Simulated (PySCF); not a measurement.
# C4H6 (cyclobutene) at G0W0@BLYP/cc-pVDZ

We compute quasiparticle levels of C4H6 (cyclobutene). The job is set up through a Python script.

Program for the calculation: PySCF 2.14.0.

4 further runs of the same task are left out: 4 set aside as unsound or not needed.

**The experiment to reproduce.**

From NIST CCCBDB, for the gas: dipole moment 0.13 D.

The results are compared with them further down.

**1. The structure to begin with**

The species is C4H6 (10 atoms), meant as a singlet with charge 0. SMILES: `C1=CCC1`. The coordinates come from a PBE0-D4/def2-TZVP relaxation.

Bond lengths: C1–C2 1.334 Å, C2–C3 1.508 Å, C1–C4 1.508 Å, C3–C4 1.558 Å, C1–H5 1.084 Å, C2–H6 1.084 Å, C3–H7 1.093 Å, C3–H8 1.094 Å, C4–H9 1.093 Å, C4–H10 1.094 Å. Some angles: C1–C2–C3 94.3°, C2–C1–C4 94.3°, C2–C3–C4 85.7°, C1–C4–C3 85.7°, C1–C2–H6 133.5°, C3–C2–H6 132.2°, C2–C1–H5 133.5°, C4–C1–H5 132.2°, C2–C3–H7 115.8°, C2–C3–H8 115.8°.

**2. Quasiparticle levels at G0W0@BLYP/cc-pVDZ**

input.py

```python
from pyscf import gto, dft, gw

mol = gto.Mole()
mol.atom = '''
C     -0.330000     1.010500    -0.386400
C     -1.095000     0.121800     0.249600
C      0.015700    -0.884200     0.415100
C      0.909300     0.154000    -0.327900
H     -0.516400     1.994800    -0.800900
H     -2.137500     0.111500     0.547000
H     -0.118800    -1.833400    -0.110700
H      0.317500    -1.095900     1.444600
H      1.737300     0.553600     0.264000
H      1.301000    -0.184000    -1.291300
'''
mol.basis = 'cc-pvdz'
mol.charge = 0
mol.verbose = 4
mol.spin = 0
mol.max_memory = 1860
mol.build()

mf = dft.RKS(mol, xc='blyp')
mf.conv_tol = 1e-10
mf.grids.level = 6
mf.kernel()
if not mf.converged:
    mf = mf.newton().run(mf.mo_coeff, mf.mo_occ)

etot = mf.e_tot
print('Final energy', etot)

nocc = mol.nelec[0]
orbs = list(range(max(0, nocc - 2), min(mol.nao, nocc + 2)))
mygw = gw.GW(mf, freq_int='ac')
mygw.orbs = orbs
mygw.kernel()
print('orbital   mean field (eV)   quasiparticle (eV)')
for p in orbs:
    print('%4d %12.4f %12.4f' % (p + 1, mf.mo_energy[p] * 27.211386, mygw.mo_energy[p] * 27.211386))
```

Run with:

```console
$ OMP_NUM_THREADS=1 python input.py
```

Standard output:

```text
PySCF version 2.14.0

[INPUT] num. atoms = 10
[INPUT] num. electrons = 30
[INPUT] charge = 0
[INPUT] spin (= nelec alpha-beta = 2S) = 0
[INPUT] symmetry False subgroup None
[INPUT] Mole.unit = angstrom
[INPUT] Symbol           X                Y                Z      unit          X                Y                Z       unit  Magmom
[INPUT]  1 C     -0.330000000000   1.010500000000  -0.386400000000 AA   -0.623609621106   1.909568248873  -0.730190174532 Bohr   0.0
[INPUT]  2 C     -1.095000000000   0.121800000000   0.249600000000 AA   -2.069250106399   0.230168641972   0.471675640691 Bohr   0.0
[INPUT]  3 C      0.015700000000  -0.884200000000   0.415100000000 AA    0.029668700156  -1.670895839340   0.784425314307 Bohr   0.0
[INPUT]  4 C      0.909300000000   0.154000000000  -0.327900000000 AA    1.718327965067   0.291017823183  -0.619641196245 Bohr   0.0
[INPUT]  5 H     -0.516400000000   1.994800000000  -0.800900000000 AA   -0.975854570725   3.769625673282  -1.513481653164 Bohr   0.0
[INPUT]  6 H     -2.137500000000   0.111500000000   0.547000000000 AA   -4.039289591258   0.210704462889   1.033680190137 Bohr   0.0
[INPUT]  7 H     -0.118800000000  -1.833400000000  -0.110700000000 AA   -0.224499463598  -3.464623876778  -0.209192681989 Bohr   0.0
[INPUT]  8 H      0.317500000000  -1.095900000000   1.444600000000 AA    0.599988044549  -2.070950859911   2.729898359547 Bohr   0.0
[INPUT]  9 H      1.737300000000   0.553600000000   0.264000000000 AA    3.283021196207   1.046152382559   0.498887696885 Bohr   0.0
[INPUT] 10 H      1.301000000000  -0.184000000000  -1.291300000000 AA    2.458533688059  -0.347709606920  -2.440203344651 Bohr   0.0

nuclear repulsion = 113.694935811648
number of shells = 38
number of NR pGTOs = 146
number of NR cGTOs = 86
basis = cc-pvdz
ecp = {}

******** <class 'pyscf.dft.rks.RKS'> ********
method = RKS
initial guess = minao
damping factor = 0
level_shift factor = 0
DIIS = <class 'pyscf.scf.diis.CDIIS'>
diis_start_cycle = 1
diis_space = 8
diis_damp = 0
SCF conv_tol = 1e-10
SCF conv_tol_grad = None
SCF max_cycles = 50
direct_scf = True
direct_scf_tol = 1e-13
XC library pyscf.dft.libxc version 7.0.0
    S. Lehtola, C. Steigemann, M. J.T. Oliveira, and M. A.L. Marques.,  SoftwareX 7, 1–5 (2018)
XC functionals = blyp
    A. D. Becke.,  Phys. Rev. A 38, 3098 (1988)
    C. Lee, W. Yang, and R. G. Parr.,  Phys. Rev. B 37, 785 (1988)
    B. Miehlich, A. Savin, H. Stoll, and H. Preuss.,  Chem. Phys. Lett. 157, 200 (1989)
radial grids:
    Treutler-Ahlrichs [JCP 102, 346 (1995); DOI:10.1063/1.469408] (M4) radial grids

becke partition: Becke, JCP 88, 2547 (1988); DOI:10.1063/1.454033
pruning grids: <function nwchem_prune>
grids dens level: 6
symmetrized grids: False
atomic radii adjust function: <function treutler_atomic_radii_adjust>
small_rho_cutoff = 0
Set gradient conv threshold to 1e-05
Initial guess from minao.
tot grids = 461232
init E= -156.207673525369
  HOMO = -0.295480549324993  LUMO = -0.0840059608734292  gap/eV = 5.75452
cycle= 1 E= -155.820043190529  delta_E= 0.388  |g|= 0.463  |ddm|= 3.13
  HOMO = -0.122906880201834  LUMO = 0.0714165518823076  gap/eV = 5.28781
cycle= 2 E= -155.727989004247  delta_E= 0.0921  |g|= 0.751  |ddm|= 1.45
  HOMO = -0.207526693593851  LUMO = -0.00343479525923795  gap/eV = 5.55362
cycle= 3 E= -155.884219228356  delta_E= -0.156  |g|= 0.0389  |ddm|= 0.96
  HOMO = -0.21082696744819  LUMO = -0.00653909169390454  gap/eV = 5.55896
cycle= 4 E= -155.884576610582  delta_E= -0.000357  |g|= 0.0119  |ddm|= 0.0484
  HOMO = -0.209260847101059  LUMO = -0.00488108709701018  gap/eV = 5.56146
cycle= 5 E= -155.884600199507  delta_E= -2.36e-05  |g|= 0.00704  |ddm|= 0.0179
  HOMO = -0.209778311850312  LUMO = -0.00544080243376044  gap/eV = 5.56031
cycle= 6 E= -155.884613433789  delta_E= -1.32e-05  |g|= 0.000355  |ddm|= 0.00752
  HOMO = -0.209805114907978  LUMO = -0.00546805268482187  gap/eV = 5.56029
cycle= 7 E= -155.88461346979  delta_E= -3.6e-08  |g|= 6.32e-05  |ddm|= 0.000463
  HOMO = -0.209809533298372  LUMO = -0.00547170791619189  gap/eV = 5.56032
cycle= 8 E= -155.88461346902  delta_E= 7.7e-10  |g|= 8.29e-05  |ddm|= 0.000122
  HOMO = -0.209810433102675  LUMO = -0.00547241527372355  gap/eV = 5.56032
cycle= 9 E= -155.884613470903  delta_E= -1.88e-09  |g|= 9.52e-06  |ddm|= 7.76e-05
  HOMO = -0.209810963663729  LUMO = -0.0054728298374882  gap/eV = 5.56032
cycle= 10 E= -155.88461347093  delta_E= -2.72e-11  |g|= 6.86e-07  |ddm|= 1.04e-05
  HOMO = -0.209810890573181  LUMO = -0.00547282339912236  gap/eV = 5.56032
Extra cycle  E= -155.88461347093  delta_E= 2.27e-13  |g|= 5.16e-07  |ddm|= 1.19e-06
converged SCF energy = -155.88461347093
Final energy -155.88461347092985

******** <class 'pyscf.gw.gw_ac.GWAC'> ********
method = GWAC
GW nocc = 15, nvir = 71
frozen orbitals = None
off-diagonal self-energy = False
GW density matrix = False
density-fitting for exchange = False
outcore for self-energy= False
broadening parameter = 5.000e-03
number of grids = 100
analytic continuation method = pade
imaginary frequency cutoff = 5.0
Pade points = 18
Pade step ratio = 0.667
use perturbative linearized QP eqn = False
QPE max iter = 100
QPE tolerance = 1.0e-06

Starting get_sigma_diag main loop with 100 frequency points.
   0    1    2    3    4    5    6    7    8    9   10   11
  12   13   14   15   16   17   18   19   20   21   22   23
  24   25   26   27   28   29   30   31   32   33   34   35
  36   37   38   39   40   41   42   43   44   45   46   47
  48   49   50   51   52   53   54   55   56   57   58   59
  60   61   62   63   64   65   66   67   68   69   70   71
  72   73   74   75   76   77   78   79   80   81   82   83
  84   85   86   87   88   89   90   91   92   93   94   95
  96   97   98   99
Finished get_sigma_diag main loop.

WARN: GW QP energies may not be sorted from min to max

orbital   mean field (eV)   quasiparticle (eV)
  14      -7.3321     -10.6052
  15      -5.7092      -8.8587
  16      -0.1489       3.2013
  17       1.4782       4.3425
```

Run time: 28 s. Hardware: 1 thread of Arm Neoverse V2, shared host; peak memory 0.47 GiB.

**3. Summary of results**


```
                               quantity          value
      ground-state or mean-field energy  -155.88461 Eh
 dipole moment (BLYP Kohn–Sham density)         0.16 D
  HOMO energy (BLYP Kohn–Sham orbitals)       -5.71 eV
  LUMO energy (BLYP Kohn–Sham orbitals)       -0.15 eV
HOMO–LUMO gap (BLYP Kohn–Sham orbitals)        5.56 eV
                     quasiparticle HOMO       -8.86 eV
                     quasiparticle LUMO        3.20 eV
```

The measured dipole moment is 0.13 D (NIST CCCBDB); the computed value is 0.03 D (26 %) too high.
